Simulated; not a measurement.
Ta₅Si₃: computed property card

Ta5Si3:
```
CELL_PARAMETERS angstrom
     -3.25153     3.25153     5.90766
      3.25153    -3.25153     5.90766
      3.25153     3.25153    -5.90766
ATOMIC_POSITIONS crystal
  Ta 0.01444 0.18505 0.50000
  Ta 0.98556 0.81495 0.50000
  Ta 0.18505 0.68505 0.17061
  Ta 0.81495 0.31495 0.82939
  Ta 0.68505 0.51444 0.50000
  Ta 0.31495 0.48556 0.50000
  Ta 0.51444 0.01444 0.82939
  Ta 0.48556 0.98556 0.17061
  Ta 0.50000 0.50000 0.00000
  Ta 0.00000 0.00000 0.00000
  Si 0.13022 0.63022 0.76044
  Si 0.86978 0.36978 0.23956
  Si 0.63022 0.86978 0.50000
  Si 0.36978 0.13022 0.50000
  Si 0.75000 0.75000 0.00000
  Si 0.25000 0.25000 0.00000
```

Space group I4/mcm (No. 140); conventional cell a = b = 6.503 Å, c = 11.815 Å, α = β = γ = 90.00°.

Method: plane-wave PAW PBEsol. Geometry: relaxed at this level of theory. Other levels are named where they apply.

Cell and energy:

```json
{
  "volume_per_atom": "15.61 Å³",
  "density": "13.15 g/cm³",
  "Formation energy from the elements (no fitted shifts)": "-0.67 eV/atom"
}
```

Electronic structure:

```json
{
 "electronic_character": "metallic (no gap)",
 "Density of states at the Fermi level": "0.35 states/eV per atom (mean over ±0.08 eV)",
 "Gap with spin–orbit coupling": "none (metallic)"
}
```

Mechanics:

```json
{
 "Bulk modulus (Birch–Murnaghan fit)": "228 GPa",
 "Pressure derivative B′": "4.2"
}
```

Charges:

```json
{
 "bader_charges": "Ta +0.60 to +0.66, Si -1.15 to -1.04 e"
}
```

Measured values beside these (the calculation is for a static lattice, so differences also hold thermal and zero-point effects unless the basis says static lattice):

```tsv
quantity	measured	PBEsol	basis and source
ΔH_f (eV/atom)	-0.39	-0.67	room temperature; 298 K; as given in Amanda Wang, Ryan Kingsbury, Matthew McDermott et al., Scientific Reports (2021), doi:10.1038/s41598-021-94550-5
```

The first step of the workflow began from a Materials Project structure, measured or hypothetical; the Crystallography Open Database files this formula in space group No. 140, but the cells were not matched. Whether it is the stable phase at ambient conditions was not checked. Symmetry was held in the PBEsol relaxation; its stability against distortions is not shown here. No spin polarisation was allowed. The references are the lowest solids computed at this level, not always the standard phases. Scalar-relativistic: spin–orbit coupling is off unless named, which matters more the heavier the elements.

Potentials: the later of the program's two PAW sets.
